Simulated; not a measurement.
According to r²SCAN (plane waves, PAW), SrTiO₃ in the cubic perovskite structure (Pm-3m) relaxes to a = 3.908 Å. Sr has 12 nearest neighbours from 2.76 Å (cuboctahedral); Ti has 6 nearest neighbours from 1.95 Å (octahedral). Against the elements it lies at -3.42 eV/atom, with no fitted shifts.

The Kohn–Sham gap is 2.27 eV (indirect). The valence maximum lies at R and the conduction minimum at Γ. HSE06 on the same cell gives 3.32 eV. Gap from r²SCAN with spin–orbit coupling: 2.25 eV.

The bulk modulus is 189 GPa. The relaxed-ion elastic constants in GPa are C11 = 352, C12 = 108, C44 = 122. The elastic constants imply a Debye temperature near 706 K. Perturbation theory gives ε∞ = 5.64. Born charges are Sr +2.52, Ti +7.14, O -3.22 e. The phonon dispersion is unstable, down to 93i cm⁻¹. Without the LO–TO term the highest mode at Γ lies at 535 cm^-1. Bader charges are Sr +1.63, Ti +2.34, O -1.32 e.

Measured, for comparison: gap (eV) 3.59 [indirect; static lattice; as given in Anna Miglio, Véronique Brousseau-Couture, Emile Godbout et al., npj Computational Materials (2020), arXiv:2011.12765] against 2.27 (2.25 with spin–orbit coupling); HSE06 3.32; a (Å) 3.890 [0 K or low temperature; 0 K; as given in D. I. Bilc, R. Orlando, R. Shaltaf et al., Physical Review B (2008), arXiv:0805.0753] against 3.908; ε∞ 5.20 [temperature not stated; as given in Aleksandr Pishtshev, Physica B Condensed Matter (2010), arXiv:1006.0353] against 5.64. The calculation is for a static lattice.

Symmetry was held in the r²SCAN relaxation. No spin polarisation was allowed. The references are the lowest solids computed at this level, not always the standard phases (solids in place of the gases). Spin–orbit coupling is left out wherever it is not named.

Potentials: the earlier of the program's two PAW sets. The files were generated under PBE; for other functionals the program regenerates the frozen cores, and for LDA and PBEsol the local potential too.
